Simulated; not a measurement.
In r²SCAN+D4 in a plane-wave PAW code, C in the graphite structure (P6_3/mmc) relaxes to a = 2.453 Å, c = 6.767 Å. C on 2b has 3 nearest neighbours from 1.42 Å (trigonal planar); C on 2c has 3 nearest neighbours from 1.42 Å (trigonal planar).

Electronic character: no gap, with almost no states at the Fermi level (zero-gap or semimetallic).

The bulk modulus is 34.0 GPa. The relaxed-ion elastic constants in GPa are C11 = 1100, C12 = 189, C13 = -5.0, C33 = 36.1, C44 = 4.0. The highest mode at Γ lies at 199.2 meV.

Measured, for comparison: c (Å) 6.670 [0 K or low temperature; as given in Kristian Berland, Øyvind Borck, Per Hyldgaard, Computer Physics Communications (2010), arXiv:1007.3305] against 6.767; B₀ (GPa) 33.8 [room temperature; as given in Wengen Ouyang, Ido Azuri, Davide Mandelli et al., Journal of Chemical Theory and Computation (2019), arXiv:1912.06187] against 34.0; C11 (GPa) 1110 [temperature not stated; as given in G. Savini, Y.J. Dappe, S. Öberg et al., Carbon (2010), arXiv:1008.3639] against 1100. The calculation is for a static lattice.

The cell was relaxed with r²SCAN+D4 under the symmetry of its start; of distortions, only those at the zone centre were tested. As this level gives no gap, shear constants depend on the k-mesh and smearing (Fermi–Dirac, 0.1 eV here).

Potentials: the earlier of the program's two PAW sets. The files were generated under PBE; for other functionals the program regenerates the frozen cores, and for LDA and PBEsol the local potential too.
